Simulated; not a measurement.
# MgSiH2 (singlet): HSE06, B2PLYP over a scan of the distance Si1–H3, 6-31G

Aim: run MgSiH2 (singlet) with these functionals over a scan of the distance Si1–H3, and hold them against the top wave-function level at the same points.

Method: 6-31G, all electrons in the functionals, frozen cores in the correlation of double hybrids and RPA; program: unnamed code, Gaussian basis.

Plan: HSE06, B2PLYP, at 1.216 Å; 1.396 Å; 1.535 Å; 1.714 Å; 1.828 Å; 2.149 Å; 2.408 Å; 2.863 Å; 3.362 Å; 4.217 Å; 5.218 Å.

38 further runs of the same task are left out: 16 for a known fault of the program, 18 that didn't finish, 4 set aside as unsound or not needed. Runs told in other sessions of the task aren't counted.

## (1) The geometry

The geometry derives from a PBE0/def2-TZVP stationary point (not a proven minimum). One bond is set to the value named and the two fragments are kept rigid.

4 atoms, charge 0, spin multiplicity 1.

Atoms are counted from 1 here; the program's logs count them from 0.

Bond lengths: Si1–Mg2 2.671 Å, Si1–H3 1.535 Å, Mg2–H4 1.719 Å. Angles: Mg2–Si1–H3 87.6°, Si1–Mg2–H4 177.9°.

No dispersion term is added. HSE06 is the plane-wave form.

The geometry shown and the zero of energy belong to the point 1.535 Å. The yardstick, FCI, and other wave-function levels (R restricted, U unrestricted, valence and pair active spaces) come from earlier runs.

## (2) HSE06, 1.216 Å

Contents of in.yaml:

```yaml
crystal:
  periodic: [false, false, false]
  atoms:
    - {symbol: Si, position_ang: [0.000000, -0.069900, 1.273659]}
    - {symbol: Mg, position_ang: [0.000000, 0.031877, -1.395293]}
    - {symbol: H, position_ang: [0.000000, 1.146094, 1.269776]}
    - {symbol: H, position_ang: [0.000000, 0.032959, -3.113908]}
basis:
  gaussian: {orbitals: 6-31G}
magnetization: {spin_polarized: true, initial_magnetization: 0}
hamiltonian: {xc: {name: HSE06}}
```

On the command line:

```
$ dft run in.yaml --threads 1 --pin off --events-out ev --progress --plain --max-ram 2393MiB
```

The log of the run (excerpt; [...] marks lines left out):

```text
Functional definition: HSE06
  name "HSE06"
  cite "Heyd, Scuseria & Ernzerhof, J. Chem. Phys. 118, 8207 (2003) doi:10.1063/1.1564060"
  cite "Krukau, Vydrov, Izmaylov & Scuseria, J. Chem. Phys. 125, 224106 (2006) doi:10.1063/1.2404663"
  cite "Heyd & Scuseria, J. Chem. Phys. 120, 7274 (2004) doi:10.1063/1.1668634"
  cite "Ernzerhof & Perdew, J. Chem. Phys. 109, 3313 (1998) doi:10.1063/1.476928"
  cite "Perdew, Burke & Ernzerhof, Phys. Rev. Lett. 77, 3865 (1996) doi:10.1103/PhysRevLett.77.3865"
  parent pbe
[...]
  # The whole range is PBE's own exchange, as in plane waves. The composition of these papers is wPBEh.
[...]
336 factors; integrals over basis functions are off by at most 1.3e-4 eV
71 factors; integrals over basis functions are off by at most 3.6e-6 eV
[...]
mean field -13342.48010174 eV, -490.3270998812 hartree, gradient 1.5e-5 eV, S^2 0.543591; 8 other end points of the search recorded, 0 dependent functions left out
reference -13342.48014775 eV, -490.3271015721 hartree; 14, 14 occupied and 16, 16 virtual orbitals, 336 factors
Total energy: -13342.48014775 eV, -490.3271015721 hartree
```

It took 4.3 s on 1 thread of Arm Neoverse V1, shared host.

From the report: ⟨S²⟩ of the determinant 0.544 (pure singlet: 0.00). The determinant of HSE06 (⟨S²⟩ 0.54) is far from a pure spin state, so its energy mixes those of several spin states; that is harmless only where they are near-degenerate.

## (3) HSE06, 1.396 Å

Contents of in.yaml:

```yaml
crystal:
  periodic: [false, false, false]
  atoms:
    - {symbol: Si, position_ang: [0.000000, -0.073235, 1.273670]}
    - {symbol: Mg, position_ang: [0.000000, 0.028542, -1.395282]}
    - {symbol: H, position_ang: [0.000000, 1.322758, 1.269212]}
    - {symbol: H, position_ang: [0.000000, 0.029624, -3.113897]}
basis:
  gaussian: {orbitals: 6-31G}
magnetization: {spin_polarized: true, initial_magnetization: 0}
hamiltonian: {xc: {name: HSE06}}
```

Same command.

The log of the run (excerpt; [...] marks lines left out):

```text
Functional definition: HSE06
  name "HSE06"
  cite "Heyd, Scuseria & Ernzerhof, J. Chem. Phys. 118, 8207 (2003) doi:10.1063/1.1564060"
  cite "Krukau, Vydrov, Izmaylov & Scuseria, J. Chem. Phys. 125, 224106 (2006) doi:10.1063/1.2404663"
  cite "Heyd & Scuseria, J. Chem. Phys. 120, 7274 (2004) doi:10.1063/1.1668634"
  cite "Ernzerhof & Perdew, J. Chem. Phys. 109, 3313 (1998) doi:10.1063/1.476928"
[...]
336 factors; integrals over basis functions are off by at most 1.8e-4 eV
71 factors; integrals over basis functions are off by at most 4.0e-6 eV
[...]
mean field -13343.65314179 eV, -490.3702083079 hartree, gradient 6.9e-6 eV, S^2 0.509094; 6 other end points of the search recorded, 0 dependent functions left out
reference -13343.65318721 eV, -490.3702099770 hartree; 14, 14 occupied and 16, 16 virtual orbitals, 336 factors
Total energy: -13343.65318721 eV, -490.3702099770 hartree
```

It took 4.2 s on 1 thread of Arm Neoverse V1, shared host.

From the report: ⟨S²⟩ of the determinant 0.509 (pure singlet: 0.00). The determinant of HSE06 (⟨S²⟩ 0.51) is far from a pure spin state, so its energy mixes those of several spin states; that is harmless only where they are near-degenerate.

## (4) HSE06, 1.535 Å

Contents of in.yaml:

```yaml
crystal:
  periodic: [false, false, false]
  atoms:
    - {symbol: Si, position_ang: [0.000000, -0.075803, 1.273678]}
    - {symbol: Mg, position_ang: [0.000000, 0.025974, -1.395274]}
    - {symbol: H, position_ang: [0.000000, 1.458820, 1.268777]}
    - {symbol: H, position_ang: [0.000000, 0.027056, -3.113889]}
basis:
  gaussian: {orbitals: 6-31G}
magnetization: {spin_polarized: true, initial_magnetization: 0}
hamiltonian: {xc: {name: HSE06}}
```

Launched as before.

The log of the run (excerpt; [...] marks lines left out):

```text
Functional definition: HSE06
  name "HSE06"
  cite "Heyd, Scuseria & Ernzerhof, J. Chem. Phys. 118, 8207 (2003) doi:10.1063/1.1564060"
  cite "Krukau, Vydrov, Izmaylov & Scuseria, J. Chem. Phys. 125, 224106 (2006) doi:10.1063/1.2404663"
  cite "Heyd & Scuseria, J. Chem. Phys. 120, 7274 (2004) doi:10.1063/1.1668634"
  cite "Ernzerhof & Perdew, J. Chem. Phys. 109, 3313 (1998) doi:10.1063/1.476928"
[...]
336 factors; integrals over basis functions are off by at most 2.1e-4 eV
71 factors; integrals over basis functions are off by at most 4.1e-6 eV
[...]
mean field -13343.90233662 eV, -490.3793660487 hartree, gradient 2.1e-5 eV, S^2 0.488125; 6 other end points of the search recorded, 0 dependent functions left out
reference -13343.90238162 eV, -490.3793677027 hartree; 14, 14 occupied and 16, 16 virtual orbitals, 336 factors
Total energy: -13343.90238162 eV, -490.3793677027 hartree
```

Run time: 4.2 s. Hardware: 1 thread of Arm Neoverse V1, shared host.

From the report: ⟨S²⟩ of the determinant 0.488 (pure singlet: 0.00).

## (5) HSE06, 1.714 Å

Contents of in.yaml:

```yaml
crystal:
  periodic: [false, false, false]
  atoms:
    - {symbol: Si, position_ang: [0.000000, -0.079126, 1.273689]}
    - {symbol: Mg, position_ang: [0.000000, 0.022651, -1.395263]}
    - {symbol: H, position_ang: [0.000000, 1.634865, 1.268215]}
    - {symbol: H, position_ang: [0.000000, 0.023733, -3.113878]}
basis:
  gaussian: {orbitals: 6-31G}
magnetization: {spin_polarized: true, initial_magnetization: 0}
hamiltonian: {xc: {name: HSE06}}
```

Same command.

The log of the run (excerpt; [...] marks lines left out):

```text
Functional definition: HSE06
  name "HSE06"
  cite "Heyd, Scuseria & Ernzerhof, J. Chem. Phys. 118, 8207 (2003) doi:10.1063/1.1564060"
  cite "Krukau, Vydrov, Izmaylov & Scuseria, J. Chem. Phys. 125, 224106 (2006) doi:10.1063/1.2404663"
  cite "Heyd & Scuseria, J. Chem. Phys. 120, 7274 (2004) doi:10.1063/1.1668634"
  cite "Ernzerhof & Perdew, J. Chem. Phys. 109, 3313 (1998) doi:10.1063/1.476928"
[...]
336 factors; integrals over basis functions are off by at most 2.2e-4 eV
71 factors; integrals over basis functions are off by at most 4.0e-6 eV
[...]
mean field -13343.80415984 eV, -490.3757581188 hartree, gradient 3.8e-5 eV, S^2 0.468779; 8 other end points of the search recorded, 0 dependent functions left out
reference -13343.80420511 eV, -490.3757597825 hartree; 14, 14 occupied and 16, 16 virtual orbitals, 336 factors
Total energy: -13343.80420511 eV, -490.3757597825 hartree
```

It took 4.1 s on 1 thread of Arm Neoverse V1, shared host.

From the report: ⟨S²⟩ of the determinant 0.469 (pure singlet: 0.00).

From 1.535 Å: +9.5 kJ/mol.

## (6) HSE06, 1.828 Å

Contents of in.yaml:

```yaml
crystal:
  periodic: [false, false, false]
  atoms:
    - {symbol: Si, position_ang: [0.000000, -0.081238, 1.273696]}
    - {symbol: Mg, position_ang: [0.000000, 0.020539, -1.395256]}
    - {symbol: H, position_ang: [0.000000, 1.746753, 1.267858]}
    - {symbol: H, position_ang: [0.000000, 0.021621, -3.113871]}
basis:
  gaussian: {orbitals: 6-31G}
magnetization: {spin_polarized: true, initial_magnetization: 0}
hamiltonian: {xc: {name: HSE06}}
```

The command is unchanged.

The log of the run (excerpt; [...] marks lines left out):

```text
Functional definition: HSE06
  name "HSE06"
  cite "Heyd, Scuseria & Ernzerhof, J. Chem. Phys. 118, 8207 (2003) doi:10.1063/1.1564060"
  cite "Krukau, Vydrov, Izmaylov & Scuseria, J. Chem. Phys. 125, 224106 (2006) doi:10.1063/1.2404663"
  cite "Heyd & Scuseria, J. Chem. Phys. 120, 7274 (2004) doi:10.1063/1.1668634"
  cite "Ernzerhof & Perdew, J. Chem. Phys. 109, 3313 (1998) doi:10.1063/1.476928"
[...]
336 factors; integrals over basis functions are off by at most 2.0e-4 eV
72 factors; integrals over basis functions are off by at most 3.2e-6 eV
[...]
mean field -13343.61251932 eV, -490.3687154594 hartree, gradient 3.0e-5 eV, S^2 0.460594; 6 other end points of the search recorded, 0 dependent functions left out
reference -13343.61256482 eV, -490.3687171316 hartree; 14, 14 occupied and 16, 16 virtual orbitals, 336 factors
Total energy: -13343.61256482 eV, -490.3687171316 hartree
```

Wall time 4 s (1 thread of Arm Neoverse V1, shared host).

From the report: ⟨S²⟩ of the determinant 0.461 (pure singlet: 0.00).

From 1.535 Å: +28.0 kJ/mol.

## (7) HSE06, 2.149 Å

Contents of in.yaml:

```yaml
crystal:
  periodic: [false, false, false]
  atoms:
    - {symbol: Si, position_ang: [0.000000, -0.087185, 1.273715]}
    - {symbol: Mg, position_ang: [0.000000, 0.014592, -1.395237]}
    - {symbol: H, position_ang: [0.000000, 2.061804, 1.266852]}
    - {symbol: H, position_ang: [0.000000, 0.015674, -3.113852]}
basis:
  gaussian: {orbitals: 6-31G}
magnetization: {spin_polarized: true, initial_magnetization: 0}
hamiltonian: {xc: {name: HSE06}}
```

Same command.

The log of the run (excerpt; [...] marks lines left out):

```text
Functional definition: HSE06
  name "HSE06"
  cite "Heyd, Scuseria & Ernzerhof, J. Chem. Phys. 118, 8207 (2003) doi:10.1063/1.1564060"
  cite "Krukau, Vydrov, Izmaylov & Scuseria, J. Chem. Phys. 125, 224106 (2006) doi:10.1063/1.2404663"
  cite "Heyd & Scuseria, J. Chem. Phys. 120, 7274 (2004) doi:10.1063/1.1668634"
  cite "Ernzerhof & Perdew, J. Chem. Phys. 109, 3313 (1998) doi:10.1063/1.476928"
[...]
336 factors; integrals over basis functions are off by at most 2.0e-4 eV
73 factors; integrals over basis functions are off by at most 3.0e-6 eV
[...]
mean field -13342.87242914 eV, -490.3415176471 hartree, gradient 1.5e-5 eV, S^2 0.450593; 6 other end points of the search recorded, 0 dependent functions left out
reference -13342.87247463 eV, -490.3415193190 hartree; 14, 14 occupied and 16, 16 virtual orbitals, 336 factors
Total energy: -13342.87247463 eV, -490.3415193190 hartree
```

It took 4.2 s on 1 thread of Arm Neoverse V1, shared host.

From the report: ⟨S²⟩ of the determinant 0.451 (pure singlet: 0.00).

From 1.535 Å: +99.4 kJ/mol.

## (8) HSE06, 2.408 Å

Contents of in.yaml:

```yaml
crystal:
  periodic: [false, false, false]
  atoms:
    - {symbol: Si, position_ang: [0.000000, -0.091983, 1.273730]}
    - {symbol: Mg, position_ang: [0.000000, 0.009794, -1.395222]}
    - {symbol: H, position_ang: [0.000000, 2.316005, 1.266040]}
    - {symbol: H, position_ang: [0.000000, 0.010876, -3.113837]}
basis:
  gaussian: {orbitals: 6-31G}
magnetization: {spin_polarized: true, initial_magnetization: 0}
hamiltonian: {xc: {name: HSE06}}
```

Launched as before.

The log of the run (excerpt; [...] marks lines left out):

```text
Functional definition: HSE06
  name "HSE06"
  cite "Heyd, Scuseria & Ernzerhof, J. Chem. Phys. 118, 8207 (2003) doi:10.1063/1.1564060"
  cite "Krukau, Vydrov, Izmaylov & Scuseria, J. Chem. Phys. 125, 224106 (2006) doi:10.1063/1.2404663"
  cite "Heyd & Scuseria, J. Chem. Phys. 120, 7274 (2004) doi:10.1063/1.1668634"
  cite "Ernzerhof & Perdew, J. Chem. Phys. 109, 3313 (1998) doi:10.1063/1.476928"
[...]
336 factors; integrals over basis functions are off by at most 1.7e-4 eV
73 factors; integrals over basis functions are off by at most 2.3e-6 eV
[...]
mean field -13342.23824901 eV, -490.3182119574 hartree, gradient 3.1e-5 eV, S^2 0.451442; 7 other end points of the search recorded, 0 dependent functions left out
reference -13342.23829432 eV, -490.3182136223 hartree; 14, 14 occupied and 16, 16 virtual orbitals, 336 factors
Total energy: -13342.23829432 eV, -490.3182136223 hartree
```

Run time: 4.4 s. Hardware: 1 thread of Arm Neoverse V1, shared host.

From the report: ⟨S²⟩ of the determinant 0.451 (pure singlet: 0.00).

From 1.535 Å: +160.6 kJ/mol.

## (9) HSE06, 2.863 Å

Contents of in.yaml:

```yaml
crystal:
  periodic: [false, false, false]
  atoms:
    - {symbol: Si, position_ang: [0.000000, -0.100413, 1.273757]}
    - {symbol: Mg, position_ang: [0.000000, 0.001364, -1.395195]}
    - {symbol: H, position_ang: [0.000000, 2.762573, 1.264614]}
    - {symbol: H, position_ang: [0.000000, 0.002446, -3.113810]}
basis:
  gaussian: {orbitals: 6-31G}
magnetization: {spin_polarized: true, initial_magnetization: 0}
hamiltonian: {xc: {name: HSE06}}
```

Launched as before.

The log of the run (excerpt; [...] marks lines left out):

```text
Functional definition: HSE06
  name "HSE06"
  cite "Heyd, Scuseria & Ernzerhof, J. Chem. Phys. 118, 8207 (2003) doi:10.1063/1.1564060"
  cite "Krukau, Vydrov, Izmaylov & Scuseria, J. Chem. Phys. 125, 224106 (2006) doi:10.1063/1.2404663"
  cite "Heyd & Scuseria, J. Chem. Phys. 120, 7274 (2004) doi:10.1063/1.1668634"
  cite "Ernzerhof & Perdew, J. Chem. Phys. 109, 3313 (1998) doi:10.1063/1.476928"
[...]
336 factors; integrals over basis functions are off by at most 2.4e-4 eV
72 factors; integrals over basis functions are off by at most 3.3e-6 eV
[...]
mean field -13341.40423744 eV, -490.2875625972 hartree, gradient 1.9e-5 eV, S^2 0.967089; 18 other end points of the search recorded, 0 dependent functions left out
reference -13341.40428304 eV, -490.2875642731 hartree; 14, 14 occupied and 16, 16 virtual orbitals, 336 factors
Total energy: -13341.40428304 eV, -490.2875642731 hartree
```

Run time: 11 s. Hardware: 1 thread of Arm Neoverse V1, shared host.

From the report: ⟨S²⟩ of the determinant 0.967 (pure singlet: 0.00). The determinant of HSE06 (⟨S²⟩ 0.97) is far from a pure spin state, so its energy mixes those of several spin states; that is harmless only where they are near-degenerate.

From 1.535 Å: +241.0 kJ/mol.

## (10) HSE06, 3.362 Å

Contents of in.yaml:

```yaml
crystal:
  periodic: [false, false, false]
  atoms:
    - {symbol: Si, position_ang: [0.000000, -0.109657, 1.273786]}
    - {symbol: Mg, position_ang: [0.000000, -0.007880, -1.395166]}
    - {symbol: H, position_ang: [0.000000, 3.252326, 1.263049]}
    - {symbol: H, position_ang: [0.000000, -0.006798, -3.113781]}
basis:
  gaussian: {orbitals: 6-31G}
magnetization: {spin_polarized: true, initial_magnetization: 0}
hamiltonian: {xc: {name: HSE06}}
```

Launched as before.

The log of the run (excerpt; [...] marks lines left out):

```text
Functional definition: HSE06
  name "HSE06"
  cite "Heyd, Scuseria & Ernzerhof, J. Chem. Phys. 118, 8207 (2003) doi:10.1063/1.1564060"
  cite "Krukau, Vydrov, Izmaylov & Scuseria, J. Chem. Phys. 125, 224106 (2006) doi:10.1063/1.2404663"
  cite "Heyd & Scuseria, J. Chem. Phys. 120, 7274 (2004) doi:10.1063/1.1668634"
  cite "Ernzerhof & Perdew, J. Chem. Phys. 109, 3313 (1998) doi:10.1063/1.476928"
[...]
337 factors; integrals over basis functions are off by at most 2.3e-4 eV
72 factors; integrals over basis functions are off by at most 3.5e-6 eV
[...]
mean field -13341.06981155 eV, -490.2752726725 hartree, gradient 5.7e-6 eV, S^2 1.294704; 24 other end points of the search recorded, 0 dependent functions left out
reference -13341.06985994 eV, -490.2752744510 hartree; 14, 14 occupied and 16, 16 virtual orbitals, 337 factors
Total energy: -13341.06985994 eV, -490.2752744510 hartree
```

Wall time 18 s (1 thread of Arm Neoverse V1, shared host).

From the report: ⟨S²⟩ of the determinant 1.295 (pure singlet: 0.00). The determinant of HSE06 (⟨S²⟩ 1.29) is far from a pure spin state, so its energy mixes those of several spin states; that is harmless only where they are near-degenerate.

From 1.535 Å: +273.3 kJ/mol.

## (11) HSE06, 4.217 Å

Contents of in.yaml:

```yaml
crystal:
  periodic: [false, false, false]
  atoms:
    - {symbol: Si, position_ang: [0.000000, -0.125497, 1.273837]}
    - {symbol: Mg, position_ang: [0.000000, -0.023720, -1.395115]}
    - {symbol: H, position_ang: [0.000000, 4.091482, 1.260370]}
    - {symbol: H, position_ang: [0.000000, -0.022638, -3.113730]}
basis:
  gaussian: {orbitals: 6-31G}
magnetization: {spin_polarized: true, initial_magnetization: 0}
hamiltonian: {xc: {name: HSE06}}
```

Same command.

The log of the run (excerpt; [...] marks lines left out):

```text
Functional definition: HSE06
  name "HSE06"
  cite "Heyd, Scuseria & Ernzerhof, J. Chem. Phys. 118, 8207 (2003) doi:10.1063/1.1564060"
  cite "Krukau, Vydrov, Izmaylov & Scuseria, J. Chem. Phys. 125, 224106 (2006) doi:10.1063/1.2404663"
  cite "Heyd & Scuseria, J. Chem. Phys. 120, 7274 (2004) doi:10.1063/1.1668634"
  cite "Ernzerhof & Perdew, J. Chem. Phys. 109, 3313 (1998) doi:10.1063/1.476928"
[...]
337 factors; integrals over basis functions are off by at most 2.2e-4 eV
72 factors; integrals over basis functions are off by at most 3.6e-6 eV
[...]
mean field -13340.94464311 eV, -490.2706728172 hartree, gradient 7.5e-6 eV, S^2 1.410266; 23 other end points of the search recorded, 0 dependent functions left out
reference -13340.94469302 eV, -490.2706746515 hartree; 14, 14 occupied and 16, 16 virtual orbitals, 337 factors
Total energy: -13340.94469302 eV, -490.2706746515 hartree
```

Wall time 23 s (1 thread of Arm Neoverse V1, shared host).

From the report: ⟨S²⟩ of the determinant 1.410 (pure singlet: 0.00). The determinant of HSE06 (⟨S²⟩ 1.41) is far from a pure spin state, so its energy mixes those of several spin states; that is harmless only where they are near-degenerate.

From 1.535 Å: +285.4 kJ/mol.

## (12) HSE06, 5.218 Å

Contents of in.yaml:

```yaml
crystal:
  periodic: [false, false, false]
  atoms:
    - {symbol: Si, position_ang: [0.000000, -0.144041, 1.273896]}
    - {symbol: Mg, position_ang: [0.000000, -0.042264, -1.395056]}
    - {symbol: H, position_ang: [0.000000, 5.073932, 1.257232]}
    - {symbol: H, position_ang: [0.000000, -0.041182, -3.113671]}
basis:
  gaussian: {orbitals: 6-31G}
magnetization: {spin_polarized: true, initial_magnetization: 0}
hamiltonian: {xc: {name: HSE06}}
```

Same command.

The log of the run (excerpt; [...] marks lines left out):

```text
Functional definition: HSE06
  name "HSE06"
  cite "Heyd, Scuseria & Ernzerhof, J. Chem. Phys. 118, 8207 (2003) doi:10.1063/1.1564060"
  cite "Krukau, Vydrov, Izmaylov & Scuseria, J. Chem. Phys. 125, 224106 (2006) doi:10.1063/1.2404663"
  cite "Heyd & Scuseria, J. Chem. Phys. 120, 7274 (2004) doi:10.1063/1.1668634"
  cite "Ernzerhof & Perdew, J. Chem. Phys. 109, 3313 (1998) doi:10.1063/1.476928"
[...]
336 factors; integrals over basis functions are off by at most 2.1e-4 eV
72 factors; integrals over basis functions are off by at most 3.7e-6 eV
[...]
mean field -13340.92571314 eV, -490.2699771535 hartree, gradient 7.6e-6 eV, S^2 1.421583; 17 other end points of the search recorded, 0 dependent functions left out
reference -13340.92576683 eV, -490.2699791266 hartree; 14, 14 occupied and 16, 16 virtual orbitals, 336 factors
Total energy: -13340.92576683 eV, -490.2699791266 hartree
```

Run time: 97 s. Hardware: 1 thread of Arm Neoverse V1, shared host.

From the report: ⟨S²⟩ of the determinant 1.422 (pure singlet: 0.00). The determinant of HSE06 (⟨S²⟩ 1.42) is far from a pure spin state, so its energy mixes those of several spin states; that is harmless only where they are near-degenerate.

From 1.535 Å: +287.2 kJ/mol.

## (13) B2PLYP, 1.216 Å

Contents of in.yaml:

```yaml
crystal:
  periodic: [false, false, false]
  atoms:
    - {symbol: Si, position_ang: [0.000000, -0.069900, 1.273659]}
    - {symbol: Mg, position_ang: [0.000000, 0.031877, -1.395293]}
    - {symbol: H, position_ang: [0.000000, 1.146094, 1.269776]}
    - {symbol: H, position_ang: [0.000000, 0.032959, -3.113908]}
basis:
  gaussian: {orbitals: 6-31G}
magnetization: {spin_polarized: true, initial_magnetization: 0}
hamiltonian: {xc: {name: B2PLYP}}
correlation: {electrons: outside_noble_gas}
```

Same command.

The log of the run (excerpt; [...] marks lines left out):

```text
Functional definition: B2PLYP
  name "B2PLYP"
  cite "Grimme, J. Chem. Phys. 124, 034108 (2006) doi:10.1063/1.2148954"
  cite "Becke, Phys. Rev. A 38, 3098 (1988) doi:10.1103/PhysRevA.38.3098"
  cite "Lee, Yang & Parr, Phys. Rev. B 37, 785 (1988) doi:10.1103/PhysRevB.37.785"
[...]
336 factors; integrals over basis functions are off by at most 1.3e-4 eV
[...]
mean field -13341.34026775 eV, -490.2852117546 hartree, gradient 4.4e-6 eV, S^2 0.529571; 7 other end points of the search recorded, 0 dependent functions left out
10 core orbitals not correlated: weight in the atoms' cores, before any rotation towards them, 1.000 or more for the frozen orbitals, at most 0.000 for the correlated occupied ones
reference -13341.34041771 eV, -490.2852172654 hartree; 4, 4 occupied and 16, 16 virtual orbitals, 336 factors
second order -1.82304360 eV of doubles, -0.00000000 eV of singles
Total energy: -13341.83263948 eV, -490.3033060820 hartree
```

Wall time 3.3 s (1 thread of Arm Neoverse V1, shared host).

From the report: ⟨S²⟩ of the determinant 0.530 (pure singlet: 0.00). The determinant of B2PLYP (⟨S²⟩ 0.53) is far from a pure spin state, so its energy mixes those of several spin states; that is harmless only where they are near-degenerate.

(Continued in part 2 of 2.)
